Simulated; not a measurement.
With the unnamed program at the PBEsol level (PAW), NiSb in the NiAs type structure (P6_3/mmc) relaxes to a = 3.914 Å, c = 5.074 Å. Its formation energy from the elements is -0.31 eV/atom, with no fitted shifts.

Electronic character: metallic (no gap). Gap from PBEsol with spin–orbit coupling: none (metallic). The magnetic state found is non-magnetic (starting moments vanished).

The bulk modulus is 131 GPa. The relaxed-ion elastic constants in GPa are C11 = 197, C12 = 105, C13 = 90.3, C33 = 204, C44 = 69.8. The elastic constants imply a Debye temperature near 328 K. The highest mode at Γ lies at 266 cm⁻¹.

Measured, for comparison: ΔH_f (eV/atom) -0.34 [room temperature; 298 K; sources disagree; as given in Yubo Zhang, Daniil A. Kitchaev, Julia Yang et al., npj Computational Materials (2018), doi:10.1038/s41524-018-0065-z] against -0.31. The calculation is for a static lattice.

Symmetry was held in the PBEsol relaxation; of distortions, only those at the zone centre were tested. The workflow began spin-polarised and lost its moments. As this level gives no gap, shear constants depend on the k-mesh and smearing (Fermi–Dirac, 0.1 eV here). As this level gives no gap, phonon frequencies hold no LO–TO term and depend on the k-mesh and smearing (Fermi–Dirac, 0.1 eV here). On the denser mesh and wider smearing of the elastic run this cell carries a stress of 0.3 GPa. The references are the lowest solids computed at this level, not always the standard phases. Scalar-relativistic: spin–orbit coupling is off unless named, which matters more the heavier the elements.

Potentials: the later of the program's two PAW sets.
